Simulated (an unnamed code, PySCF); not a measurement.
Rock-salt LiH, bulk modulus B0

Reference value: 40.1 GPa (measured, 0 K value with the zero-point phonon effect removed; as tabulated in Mejia-Rodriguez and Trickey (2018), arXiv:1807.09216).

Which of these levels comes closest to the reference?
A. CCSD(T) (PySCF)
B. HSE06 (unnamed code)
C. PBE (unnamed code)
D. LDA (unnamed code)

D, LDA (unnamed code)

```json
[
 {"level (code)": "LDA (unnamed code)", "value (GPa)": "40.6", "cell (Å³/atom)": "7.46", "error (%)": "+1.2"},
 {"level (code)": "PBE (unnamed code)", "value (GPa)": "36.3", "cell (Å³/atom)": "8.04", "error (%)": "-9.5"},
 {"level (code)": "HSE06 (unnamed code)", "value (GPa)": "37.6", "cell (Å³/atom)": "7.92", "error (%)": "-6.2"},
 {"level (code)": "CCSD(T) (PySCF)", "value (GPa)": "36.6 ± 1", "cell (Å³/atom)": "8.15", "error (%)": "-8.7"}
]
```

Once the reference is moved by up to 1.7 % (a margin picked here for doubts on the reference and the settings) and values within 1.7 % count as equal, the nearest can be LDA (+1.2 %) or HSE06 (-6.2 %). By the same margin the farthest can be PBE (-9.5 %) or CCSD(T) (-8.7 %). Within 15 %: LDA, PBE, HSE06, CCSD(T).

A ± on a computed value is a rough bar: the spread of its extrapolation, a floor set from checks against published values, or a statistical error. The CCSD(T) value leaves the Li 1s shell out of the correlation, and its bar doesn't cover what that shell would change. Each level is taken at its own relaxed cell. Cutoffs and k meshes differ between the levels. The unnamed code's density-functional and Hartree–Fock values are scalar-relativistic unless marked +SOC, with PAW data made under PBE.

Differences are worked out from the printed values.
